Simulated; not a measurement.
Results of HSE06 (PAW) for ZnGa2Se4 (I-4, No. 82; cell taken from a computed entry).

Numerical settings: plane-wave cutoff 460 eV, 6×6×6 k mesh, Fermi–Dirac smearing 0.01 eV, scalar-relativistic PAW data made under PBE.

Cell (relaxed with PBEsol):

```cif
data_Ga2Se4Zn
_chemical_formula_sum 'Zn1 Ga2 Se4'
_space_group_name_H-M_alt 'P 1'
_space_group_IT_number 1
_cell_length_a 6.68083
_cell_length_b 6.68083
_cell_length_c 6.68083
_cell_angle_alpha 131.321
_cell_angle_beta 131.321
_cell_angle_gamma 71.303
loop_
_space_group_symop_operation_xyz
  'x, y, z'
loop_
_atom_site_label
_atom_site_type_symbol
_atom_site_fract_x
_atom_site_fract_y
_atom_site_fract_z
_atom_site_occupancy
Zn1 Zn 0.50000 0.50000 0.00000 1
Ga1 Ga 0.25000 0.75000 0.50000 1
Ga2 Ga 0.00000 0.00000 0.00000 1
Se1 Se 0.63424 0.12943 0.03249 1
Se2 Se 0.87057 0.90306 0.50481 1
Se3 Se 0.09694 0.60176 0.96751 1
Se4 Se 0.39824 0.36576 0.49519 1
```

What does this level give for the band gap?


band gap: 2.54 eV (on the SCF k mesh) (direct)

Measured, for comparison: band gap 2.2 eV (temperature not stated, the source names no phase, not corrected to a static lattice; as tabulated in Kim et al. (2020), doi:10.1038/s41597-020-00723-8).

Note: cell and atoms aren't relaxed at this level (largest force component 0.19 eV/Å, pressure 1.3 GPa); this cell isn't known to be the ambient phase, and symmetry holds it in the calculation.

Spin–orbit coupling is not included.

The computed numbers hold no vibrational or temperature effects.
